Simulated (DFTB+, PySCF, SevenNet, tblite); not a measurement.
# Diamond, cohesive energy

Reference value: 7.55 eV/atom (measured, static lattice: zero-point vibration energy added; as tabulated in Mejia-Rodriguez and Trickey (2018), arXiv:1807.09216).

Q: What do DFTB cp2k-nonscc, GFN1-xTB, SevenNet-l3i5, Hartree–Fock, MP2 give, and how far is each from the reference?

A: 
```csv
level (code),value (eV/atom),cell (Å³/atom),error (eV/atom)
DFTB cp2k-nonscc (DFTB+),9.26,5.68,+1.71
GFN1-xTB (tblite),10.80,5.57,+3.25
SevenNet-l3i5 (SevenNet),7.19,5.69,-0.36
Hartree–Fock (PySCF),5.20 ± 0.1,5.63,-2.35
MP2 (PySCF),7.91 ± 0.1,5.58,+0.36
```

Leaving aside DFTB cp2k-nonscc, GFN1-xTB, SevenNet-l3i5, which can be fitted to such values or carry a doubt: Of these levels MP2 (+0.36 eV/atom) comes nearest. Hartree–Fock (-2.35 eV/atom) lies farthest from it. Of these only MP2 lands within 0.5 eV/atom.

A ± on a computed value is a rough bar: the spread of its extrapolation, a floor set from checks against published values, or a statistical error. DFTB cp2k-nonscc, GFN1-xTB: the free atoms are run in the same model without spin. DFTB cp2k-nonscc: this tight-binding set is not self-consistent in the charges. GFN1-xTB: the method was fitted mainly to molecules. GFN1-xTB: the run uses a supercell at the zone centre in place of a k mesh. SevenNet-l3i5: free atoms can lie outside what these potentials were trained on. Each level is taken at its own relaxed cell.

Machine-learned potentials (SevenNet-l3i5) are trained on DFT data, which may include these solids.

Differences are worked out from the printed values.
